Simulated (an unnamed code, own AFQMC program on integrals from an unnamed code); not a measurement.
# SiNH₃ (singlet): quantum Monte Carlo beside coupled cluster at distance Si1–N2 = 1.884 Å, cc-pVDZ

Aim: compute SiNH₃ (singlet) with auxiliary-field quantum Monte Carlo on the same integrals as coupled cluster, and set the energies side by side.

Program: unnamed code, Gaussian basis, and an in-house AFQMC program on its integrals; all values are calculated. Level of theory: cc-pVDZ, frozen cores. These are calculated values, not measurements.

Plan: PBE (unrestricted); r2SCAN (unrestricted); PBE0 (unrestricted); B3LYP (unrestricted); wB97M-V (unrestricted); B2PLYP (unrestricted); CCSD(T) on RHF; CCSDT(Q) on RHF; Phaseless AFQMC, CISD trial on RHF; Phaseless AFQMC, single-determinant trial on RHF; Free-projection AFQMC, CISD trial on RHF; Phaseless AFQMC, single-determinant trial on RHF; UHF.

2 further runs of the same task are left out: 2 that didn't finish.

## 1. The geometry

The geometry derives from a PBE0/def2-TZVP stationary point (not a proven minimum). One bond is set to the value named and the two fragments are kept rigid.

5 atoms, charge 0, spin multiplicity 1.

Atoms are counted from 1 here; the program's logs count them from 0.

Bond lengths: Si1–N2 1.884 Å, Si1–H3 1.532 Å, N2–H4 1.008 Å, N2–H5 1.008 Å. Angles: N2–Si1–H3 94.1°, Si1–N2–H4 126.3°, Si1–N2–H5 121.7°, H4–N2–H5 112.0°.

## 2. PBE (unrestricted)

File in.yaml:

```yaml
crystal:
  periodic: [false, false, false]
  atoms:
    - {symbol: Si, position_ang: [0.000000, -0.085928, 0.687238]}
    - {symbol: N, position_ang: [0.000000, 0.058135, -1.191246]}
    - {symbol: H, position_ang: [0.000000, 1.429460, 0.913209]}
    - {symbol: H, position_ang: [0.000000, 0.913927, -1.723877]}
    - {symbol: H, position_ang: [0.000000, -0.756936, -1.784738]}
basis:
  gaussian: {orbitals: cc-pVDZ}
magnetization: {spin_polarized: true, initial_magnetization: 0}
hamiltonian: {xc: {name: PBE}}
output: {orbitals: {seedname: orbitals}}
```

Run with:

```console
> dft run in.yaml --threads 1 --pin off --events-out ev --progress --plain --max-ram 1382MiB
```

What it wrote:

```text
Functional definition: PBE
  name "PBE"
  cite "Perdew, Burke & Ernzerhof, Phys. Rev. Lett. 77, 3865 (1996) doi:10.1103/PhysRevLett.77.3865"
  parent pbe
  parameter kappa = 0.804
  parameter beta = 0.06672455060314922
  exchange = pbe_x(kappa = kappa, mu = beta*pi^2/3)
  correlation = pbe_c(beta = beta)
610 factors; their error is unknown
mean field evaluation 1: about -9401.6289 eV, gradient 4.3e1 eV
mean field evaluation 2: about -9344.7355 eV, gradient 9.3e1 eV
mean field evaluation 4: about -9409.3138 eV, gradient 5.9e0 eV
mean field evaluation 8: about -9409.6341 eV, gradient 1.1e-1 eV
mean field evaluation 16: about -9408.2877 eV, gradient 5.3e0 eV
mean field -9409.63417997 eV, -345.7976780349 hartree, gradient 5.4e-5 eV, S^2 0.000000; 1 other end points of the search recorded, 0 dependent functions left out
reference -9409.63420992 eV, -345.7976791354 hartree; 12, 12 occupied and 35, 35 virtual orbitals, 610 factors
Total energy: -9409.63420992 eV, -345.7976791354 hartree
```

Wall time 0.99 s (1 thread of Arm Neoverse V2, shared host).

From the report: ⟨S²⟩ of the determinant 0.000 (pure singlet: 0.00).

## 3. r2SCAN (unrestricted)

in.yaml, as its differences from that of step 2:

```diff
@@ -11,3 +11,2 @@
 magnetization: {spin_polarized: true, initial_magnetization: 0}
-hamiltonian: {xc: {name: PBE}}
-output: {orbitals: {seedname: orbitals}}
+hamiltonian: {xc: {name: r2SCAN}}
```

Same command.

What it wrote:

```text
Functional definition: r2SCAN
  name "r2SCAN"
  cite "Furness, Kaplan, Ning, Perdew & Sun, J. Phys. Chem. Lett. 11, 8208 (2020) doi:10.1021/acs.jpclett.0c02405"
  cite "Furness, Kaplan, Ning, Perdew & Sun, J. Phys. Chem. Lett. 11, 9248 (2020) doi:10.1021/acs.jpclett.0c03077"
  parent r2scan
  parameter k0 = 0.174
  parameter k1 = 0.065
  parameter a1 = 4.9479
  exchange = r2scan_x(k0 = k0, k1 = k1, a1 = a1)
  correlation = r2scan_c
610 factors; their error is unknown
mean field evaluation 1: about -9407.3091 eV, gradient 3.9e1 eV
mean field evaluation 2: about -9362.4531 eV, gradient 8.4e1 eV
mean field evaluation 4: about -9413.7745 eV, gradient 3.5e0 eV
mean field evaluation 8: about -9413.8878 eV, gradient 3.3e-2 eV
mean field evaluation 16: about -9413.8726 eV, gradient 2.4e-5 eV
mean field -9413.87262660 eV, -345.9534380755 hartree, gradient 2.4e-5 eV, S^2 0.000000; 1 other end points of the search recorded, 0 dependent functions left out
reference -9413.87263568 eV, -345.9534384092 hartree; 12, 12 occupied and 35, 35 virtual orbitals, 610 factors
Total energy: -9413.87263568 eV, -345.9534384092 hartree
```

Wall time 2.7 s (1 thread of Arm Neoverse V2, shared host).

From the report: ⟨S²⟩ of the determinant 0.000 (pure singlet: 0.00).

## 4. PBE0 (unrestricted)

in.yaml, as its differences from that of step 3:

```diff
@@ -11,2 +11,3 @@
 magnetization: {spin_polarized: true, initial_magnetization: 0}
-hamiltonian: {xc: {name: r2SCAN}}
+hamiltonian: {xc: {name: PBE0}}
+output: {orbitals: {seedname: orbitals}}
```

Launched as before.

What it wrote:

```text
Functional definition: PBE0
  name "PBE0"
  cite "Adamo & Barone, J. Chem. Phys. 110, 6158 (1999) doi:10.1063/1.478522"
  cite "Perdew, Burke & Ernzerhof, Phys. Rev. Lett. 77, 3865 (1996) doi:10.1103/PhysRevLett.77.3865"
  parent pbe
  parameter a = 0.25
  parameter kappa = 0.804
  parameter beta = 0.06672455060314922
  exchange = (1 - a)*pbe_x(kappa = kappa, mu = beta*pi^2/3) + a*exact_x
  correlation = pbe_c(beta = beta)
452 factors; integrals over basis functions are off by at most 1.3e-3 eV
mean field evaluation 1: about -9405.0710 eV, gradient 3.5e1 eV
mean field evaluation 2: about -9378.1515 eV, gradient 7.2e1 eV
mean field evaluation 4: about -9410.3082 eV, gradient 1.5e0 eV
mean field evaluation 8: about -9410.4147 eV, gradient 2.0e-2 eV
mean field evaluation 16: about -9409.2326 eV, gradient 4.5e0 eV
mean field -9410.41471039 eV, -345.8263619987 hartree, gradient 7.4e-5 eV, S^2 0.000000; 1 other end points of the search recorded, 0 dependent functions left out
reference -9410.41473234 eV, -345.8263628053 hartree; 12, 12 occupied and 35, 35 virtual orbitals, 452 factors
Total energy: -9410.41473234 eV, -345.8263628053 hartree
```

Wall time 1.4 s (1 thread of Arm Neoverse V2, shared host).

From the report: ⟨S²⟩ of the determinant 0.000 (pure singlet: 0.00).

## 5. B3LYP (unrestricted)

in.yaml, as its differences from that of step 4:

```diff
@@ -11,3 +11,2 @@
 magnetization: {spin_polarized: true, initial_magnetization: 0}
-hamiltonian: {xc: {name: PBE0}}
-output: {orbitals: {seedname: orbitals}}
+hamiltonian: {xc: {name: B3LYP}}
```

Launched as before.

What it wrote:

```text
Functional definition: B3LYP
  name "B3LYP"
  cite "Stephens, Devlin, Chabalowski & Frisch, J. Phys. Chem. 98, 11623 (1994) doi:10.1021/j100096a001"
  cite "Becke, Phys. Rev. A 38, 3098 (1988) doi:10.1103/PhysRevA.38.3098"
  cite "Lee, Yang & Parr, Phys. Rev. B 37, 785 (1988) doi:10.1103/PhysRevB.37.785"
  cite "Vosko, Wilk & Nusair, Can. J. Phys. 58, 1200 (1980) doi:10.1139/p80-159"
  parameter a0 = 0.2
  parameter ax = 0.72
  parameter ac = 0.81
  exchange = (1 - a0 - ax)*slater_x + ax*b88_x + a0*exact_x
  correlation = (1 - ac)*vwn_rpa_c + ac*lyp_c
452 factors; integrals over basis functions are off by at most 1.3e-3 eV
mean field evaluation 1: about -9409.7444 eV, gradient 3.9e1 eV
mean field evaluation 2: about -9373.8320 eV, gradient 8.0e1 eV
mean field evaluation 4: about -9416.0969 eV, gradient 2.1e0 eV
mean field evaluation 8: about -9416.2027 eV, gradient 9.4e-2 eV
mean field evaluation 16: about -9416.2028 eV, gradient 5.3e-5 eV
mean field -9416.20278272 eV, -346.0390697336 hartree, gradient 5.3e-5 eV, S^2 0.000000; 1 other end points of the search recorded, 0 dependent functions left out
reference -9416.20298842 eV, -346.0390772927 hartree; 12, 12 occupied and 35, 35 virtual orbitals, 452 factors
Total energy: -9416.20298842 eV, -346.0390772927 hartree
```

Wall time 1.3 s (1 thread of Arm Neoverse V2, shared host).

From the report: ⟨S²⟩ of the determinant 0.000 (pure singlet: 0.00).

## 6. wB97M-V (unrestricted)

in.yaml, as its differences from that of step 5:

```diff
@@ -11,2 +11,3 @@
 magnetization: {spin_polarized: true, initial_magnetization: 0}
-hamiltonian: {xc: {name: B3LYP}}
+hamiltonian: {xc: {name: wB97M-V}}
+output: {orbitals: {seedname: orbitals}}
```

Launched as before.

What it wrote:

```text
Functional definition: wB97M-V
  name "wB97M-V"
  cite "Mardirossian & Head-Gordon, J. Chem. Phys. 144, 214110 (2016) doi:10.1063/1.4952647"
  cite "Becke, J. Chem. Phys. 107, 8554 (1997) doi:10.1063/1.475007"
  cite "Vydrov & Van Voorhis, J. Chem. Phys. 133, 244103 (2010) doi:10.1063/1.3521275"
  # Of w^i u^j: cxij and so on, Table III.
  parameter omega = 0.3/bohr
  parameter cx = 0.15
  parameter cx01 = 1.007
  parameter cx10 = 0.259
  parameter css00 = 0.443
  parameter css04 = -1.437
  parameter css10 = -4.535
  parameter css20 = -3.390
  parameter css43 = 4.278
  parameter cos00 = 1.000
  parameter cos10 = 1.358
  parameter cos20 = 2.924
  parameter cos21 = -8.812
  parameter cos60 = -1.390
  parameter cos61 = 9.142
  parameter b = 6.0
  parameter c = 0.01
  gx(w, u) = 1 - cx + cx01*u + cx10*w
  gss(w, u) = css00 + css04*u^4 + css10*w + css20*w^2 + css43*w^4*u^3
  gos(w, u) = cos00 + cos10*w + (cos20 + cos21*u)*w^2 + (cos60 + cos61*u)*w^6
  exchange = spin_sum(e_x_unif_sr(omega)*gx(b97_w, b97_u_x)) + cx*exact_x_sr(omega) + exact_x_lr(omega)
  correlation = spin_sum(e_c_pw_mod_same_spin*gss(b97_w, b97_u_same))
      + integral(e_c_pw_mod_opposite_spin*gos(b97_w_opposite, b97_u_opposite)) + vv10(b, c)
452 factors; integrals over basis functions are off by at most 1.3e-3 eV
153 factors; integrals over basis functions are off by at most 1.1e-5 eV
mean field evaluation 1: about -9410.5873 eV, gradient 2.9e1 eV
mean field evaluation 2: about -9408.1182 eV, gradient 3.7e1 eV
mean field evaluation 4: about -9414.2810 eV, gradient 3.9e-1 eV
mean field evaluation 8: about -9414.3375 eV, gradient 1.8e-2 eV
mean field evaluation 16: about -9414.3375 eV, gradient 2.2e-5 eV
mean field -9414.33752923 eV, -345.9705229321 hartree, gradient 2.2e-5 eV, S^2 0.000000; 0 other end points of the search recorded, 0 dependent functions left out
reference -9414.33756141 eV, -345.9705241146 hartree; 12, 12 occupied and 35, 35 virtual orbitals, 452 factors
Total energy: -9414.33756141 eV, -345.9705241146 hartree
```

Wall time 5.5 s (1 thread of Arm Neoverse V2, shared host).

From the report: ⟨S²⟩ of the determinant 0.000 (pure singlet: 0.00).

## 7. B2PLYP (unrestricted)

in.yaml, as its differences from that of step 6:

```diff
@@ -11,3 +11,3 @@
 magnetization: {spin_polarized: true, initial_magnetization: 0}
-hamiltonian: {xc: {name: wB97M-V}}
-output: {orbitals: {seedname: orbitals}}
+hamiltonian: {xc: {name: B2PLYP}}
+correlation: {electrons: outside_noble_gas}
```

Same command.

What it wrote:

```text
Functional definition: B2PLYP
  name "B2PLYP"
  cite "Grimme, J. Chem. Phys. 124, 034108 (2006) doi:10.1063/1.2148954"
  cite "Becke, Phys. Rev. A 38, 3098 (1988) doi:10.1103/PhysRevA.38.3098"
  cite "Lee, Yang & Parr, Phys. Rev. B 37, 785 (1988) doi:10.1103/PhysRevB.37.785"
  parameter a = 0.53
  parameter c = 0.27
  exchange = (1 - a)*b88_x + a*exact_x
  correlation = (1 - c)*lyp_c + c*(mp2_os + mp2_ss)
452 factors; integrals over basis functions are off by at most 1.3e-3 eV
mean field evaluation 1: about -9404.4282 eV, gradient 3.0e1 eV
mean field evaluation 2: about -9404.4272 eV, gradient 3.0e1 eV
mean field evaluation 4: about -9408.0681 eV, gradient 3.2e0 eV
mean field evaluation 8: about -9408.1358 eV, gradient 3.2e-2 eV
mean field evaluation 16: about -9408.1358 eV, gradient 1.4e-6 eV
mean field -9408.13583588 eV, -345.7426149052 hartree, gradient 1.4e-6 eV, S^2 0.000000; 2 other end points of the search recorded, 0 dependent functions left out
6 core orbitals not correlated: weight in the atoms' cores, before any rotation towards them, 1.000 or more for the frozen orbitals, at most 0.000 for the correlated occupied ones
reference -9408.13596484 eV, -345.7426196442 hartree; 6, 6 occupied and 35, 35 virtual orbitals, 452 factors
second order -9.03431956 eV of doubles, -0.00000000 eV of singles
Total energy: -9410.57523112 eV, -345.8322610266 hartree
```

Wall time 1.6 s (1 thread of Arm Neoverse V2, shared host).

From the report: ⟨S²⟩ of the determinant 0.000 (pure singlet: 0.00).

## 8. CCSD(T) on RHF

in.yaml, as its differences from that of step 7:

```diff
@@ -10,4 +10,3 @@
   gaussian: {orbitals: cc-pVDZ}
-magnetization: {spin_polarized: true, initial_magnetization: 0}
-hamiltonian: {xc: {name: B2PLYP}}
-correlation: {electrons: outside_noble_gas}
+magnetization: {spin_polarized: false}
+correlation: {method: ccsd_t, electrons: outside_noble_gas, hamiltonian_folder: ham}
```

Same command.

What it wrote:

```text
Functional definition: HF
  name "HF"
  cite "Fock, Z. Phys. 61, 126 (1930) doi:10.1007/BF01340294"
  parent pbe
  exchange = exact_x
  correlation = 0
452 factors; integrals over basis functions are off by at most 1.3e-3 eV
mean field evaluation 1: about -9388.6094 eV, gradient 2.9e1 eV
mean field evaluation 2: about -9388.6109 eV, gradient 2.9e1 eV
mean field evaluation 4: about -9390.5625 eV, gradient 2.2e0 eV
mean field evaluation 8: about -9390.5863 eV, gradient 7.3e-4 eV
mean field evaluation 16: about -9390.5855 eV, gradient 2.8e-1 eV
mean field -9390.58626999 eV, -345.0976802542 hartree, gradient 2.6e-6 eV, S^2 0.000000; 0 other end points of the search recorded, 0 dependent functions left out
6 core orbitals not correlated: weight in the atoms' cores, before any rotation towards them, 1.000 or more for the frozen orbitals, at most 0.000 for the correlated occupied ones
reference -9390.58626999 eV, -345.0976802542 hartree; 6, 6 occupied and 35, 35 virtual orbitals, 452 factors
second order -7.18446859 eV of doubles, -0.00000000 eV of singles
cycle   1  -7.63504697 eV  change   -4.5e-1 eV  update   9.2e-2
cycle   2  -7.91436747 eV  change   -2.8e-1 eV  update   3.2e-2
cycle   3  -8.01117998 eV  change   -9.7e-2 eV  update   2.2e-2
cycle   4  -8.00421223 eV  change    7.0e-3 eV  update   7.4e-3
cycle   5  -8.00447127 eV  change   -2.6e-4 eV  update   3.4e-3
cycle   6  -8.00441930 eV  change    5.2e-5 eV  update   1.2e-3
cycle   7  -8.00415944 eV  change    2.6e-4 eV  update   3.2e-4
cycle   8  -8.00424965 eV  change   -9.0e-5 eV  update   1.1e-4
cycle   9  -8.00426233 eV  change   -1.3e-5 eV  update   3.2e-5
cycle  10  -8.00425736 eV  change    5.0e-6 eV  update   9.3e-6
perturbative correction -0.24707924 eV, -0.0090799944 hartree
Total energy: -9398.83760658 eV, -345.4009112810 hartree
```

It took 0.45 s on 1 thread of Arm Neoverse V2, shared host.

From the report: correlation -8.2513 eV; T1 0.023; largest double amplitude 0.08.

This run also writes the integrals to the folder ham.

## 9. CCSDT(Q) on RHF

in.yaml, as its differences from that of step 8:

```diff
@@ -11,2 +11,2 @@
 magnetization: {spin_polarized: false}
-correlation: {method: ccsd_t, electrons: outside_noble_gas, hamiltonian_folder: ham}
+correlation: {method: ccsdt_q, electrons: outside_noble_gas}
```

Same command.

What it wrote:

```text
Functional definition: HF
  name "HF"
  cite "Fock, Z. Phys. 61, 126 (1930) doi:10.1007/BF01340294"
  parent pbe
  exchange = exact_x
  correlation = 0
910 factors; integrals over basis functions are off by at most 2.6e-7 eV
mean field evaluation 1: about -9388.6093 eV, gradient 2.9e1 eV
mean field evaluation 2: about -9388.6109 eV, gradient 2.9e1 eV
mean field evaluation 4: about -9390.5625 eV, gradient 2.2e0 eV
mean field evaluation 8: about -9390.5863 eV, gradient 7.3e-4 eV
mean field evaluation 16: about -9390.5855 eV, gradient 2.8e-1 eV
mean field -9390.58632055 eV, -345.0976821123 hartree, gradient 2.7e-6 eV, S^2 0.000000; 0 other end points of the search recorded, 0 dependent functions left out
6 core orbitals not correlated: weight in the atoms' cores, before any rotation towards them, 1.000 or more for the frozen orbitals, at most 0.000 for the correlated occupied ones
reference -9390.58632055 eV, -345.0976821123 hartree; 6, 6 occupied and 35, 35 virtual orbitals, 910 factors
second order -7.18450243 eV of doubles, -0.00000000 eV of singles
cycle   1  -7.63504489 eV  change   -4.5e-1 eV  update   1.0e-1
cycle   2  -8.02086587 eV  change   -3.9e-1 eV  update   5.1e-2
cycle   3  -8.29640462 eV  change   -2.8e-1 eV  update   3.3e-2
cycle   4  -8.27604825 eV  change    2.0e-2 eV  update   1.2e-2
cycle   5  -8.26927737 eV  change    6.8e-3 eV  update   7.4e-3
cycle   6  -8.27528618 eV  change   -6.0e-3 eV  update   2.7e-3
cycle   7  -8.27579118 eV  change   -5.1e-4 eV  update   1.2e-3
cycle   8  -8.27522169 eV  change    5.7e-4 eV  update   4.0e-4
cycle   9  -8.27547361 eV  change   -2.5e-4 eV  update   1.8e-4
cycle  10  -8.27555692 eV  change   -8.3e-5 eV  update   6.8e-5
cycle  11  -8.27552482 eV  change    3.2e-5 eV  update   3.0e-5
cycle  12  -8.27555318 eV  change   -2.8e-5 eV  update   1.4e-5
cycle  13  -8.27555967 eV  change   -6.5e-6 eV  update   5.2e-6
cycle  14  -8.27556491 eV  change   -5.2e-6 eV  update   2.3e-6
cycle  15  -8.27556565 eV  change   -7.5e-7 eV  update   9.7e-7
perturbative correction -0.02463949 eV, -0.0009054844 hartree
Total energy: -9398.88652569 eV, -345.4027090251 hartree
```

Run time: 8 s. Hardware: 1 thread of Arm Neoverse V2, shared host.

From the report: correlation -8.3002 eV; T1 0.025; largest double amplitude 0.09.

## 10. Phaseless AFQMC, CISD trial on RHF

It reads the integrals that the CCSD(T) run on this determinant wrote.

Run with:

```console
> afqmc ham --method phaseless --trial cisd --walkers 60 --populations 1 --least-time 40 --time-step 0.005 --steps-per-block 50 --equilibration-blocks 28 --max-blocks 300 --target-error 0.00042 --factor-cut 1e-05 --seed 2206 --release-times 0.24,0.51,0.99,1.62,2.4 --release-step 0.03 --release-every 4 --taylor-order 6
```

What it wrote:

```text
orbitals 41  electrons 6 6  factors 319 of 452
reference energy -345.09768025 Eh
CCSD correlation -0.29415100 Eh in 11 cycles, weight of the determinant in the CISD state 0.8615
energy of the start -345.391831 Eh
 block  time / (1/Eh)  mean weight  energy / Eh
     1     0.250  0.9993  -345.387030
     2     0.500  1.0015  -345.389971
     3     0.750  1.0003  -345.396616
     4     1.000  0.9993  -345.393806
     5     1.250  1.0002  -345.394989
     6     1.500  0.9999  -345.398178
     7     1.750  0.9995  -345.399879
     8     2.000  0.9986  -345.402238
     9     2.250  1.0012  -345.397001
    10     2.500  0.9982  -345.398012
    17     4.250  1.0005  -345.409629
    25     6.250  1.0011  -345.402126
    33     8.250  1.0029  -345.397656
    41    10.250  1.0014  -345.400965
    49    12.250  0.9987  -345.400714
    57    14.250  1.0032  -345.397006
    65    16.250  0.9996  -345.392614
    73    18.250  1.0002  -345.400031
    81    20.250  1.0031  -345.401148
    89    22.250  0.9981  -345.416074
    97    24.250  1.0000  -345.399189
   105    26.250  0.9971  -345.398960
   113    28.250  0.9991  -345.401926
   121    30.250  1.0003  -345.402797
   129    32.250  0.9996  -345.407008
   137    34.250  1.0002  -345.413456
   145    36.250  0.9955  -345.407674
   153    38.250  0.9992  -345.396195
   161    40.250  0.9998  -345.400001
   169    42.250  0.9983  -345.399885
   177    44.250  1.0016  -345.396004
   185    46.250  1.0008  -345.398249
   193    48.250  1.0006  -345.405888
   201    50.250  1.0011  -345.393057
   209    52.250  1.0019  -345.403506
   217    54.250  1.0005  -345.405097
   225    56.250  0.9998  -345.421578
   233    58.250  1.0026  -345.403836
   241    60.250  1.0003  -345.405107
   249    62.250  1.0021  -345.392988
   257    64.250  0.9974  -345.400468
   265    66.250  1.0012  -345.400492
   273    68.250  1.0021  -345.400977
   281    70.250  0.9999  -345.407458
   289    72.250  0.9996  -345.400659
   297    74.250  1.0028  -345.409169
   305    76.250  0.9979  -345.400468
   313    78.250  1.0010  -345.395915
   321    80.250  1.0003  -345.395616
blocks merged  error / Eh  count
     1  0.000379  300
     2  0.000471  150
     4  0.000533  75
     8  0.000536  37
    16  0.000607  18
    32  0.000448  9
released: time / (1/Eh)  energy / Eh  error  mean overlap
  0.24  -345.402230  0.000764  1.0005
  0.51  -345.402207  0.000690  1.0096
  0.99  -345.401994  0.000589  1.0022
  1.62  -345.403376  0.000841  0.9891
  2.40  -345.402431  0.000923  0.9929
energy -345.401853 +/- 0.000607 Eh
```

Energy -9398.8632 ± 0.0165 eV. Caveats: constraint bias not in the error.

[end of part 1 of 2]
